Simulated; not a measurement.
Rock-salt ScN was calculated with PBE (plane waves, PAW).

Settings: plane-wave cutoff 520 eV, 14×14×14 k mesh, Fermi–Dirac smearing 0.01 eV, scalar-relativistic PAW data made under PBE.

The volume scan:

```json
[
 {"V (Å³/atom)": "10.787", "E − E_lowest (meV/atom)": "28.48"},
 {"V (Å³/atom)": "11.017", "E − E_lowest (meV/atom)": "12.22"},
 {"V (Å³/atom)": "11.246", "E − E_lowest (meV/atom)": "2.95"},
 {"V (Å³/atom)": "11.476", "E − E_lowest (meV/atom)": "0.00"},
 {"V (Å³/atom)": "11.705", "E − E_lowest (meV/atom)": "2.74"},
 {"V (Å³/atom)": "11.935", "E − E_lowest (meV/atom)": "10.61"},
 {"V (Å³/atom)": "12.164", "E − E_lowest (meV/atom)": "23.12"}
]
```

Question: Fit the third-order Birch–Murnaghan equation and give B0 and B′.

Answer: V0 = 11.476 Å³/atom, B0 = 198 GPa, B′ = 4.1 (fit to the energies at full precision).

Measured, for comparison: equilibrium volume per atom 11.40 Å³/atom (room temperature, no zero-point or thermal correction; as tabulated in Ekuma et al. (2012), arXiv:1206.4277). Computed less measured: equilibrium volume per atom +0.7 %.

Note: this level leaves the solid without a gap, although one is measured.

Computed values are for the static lattice.
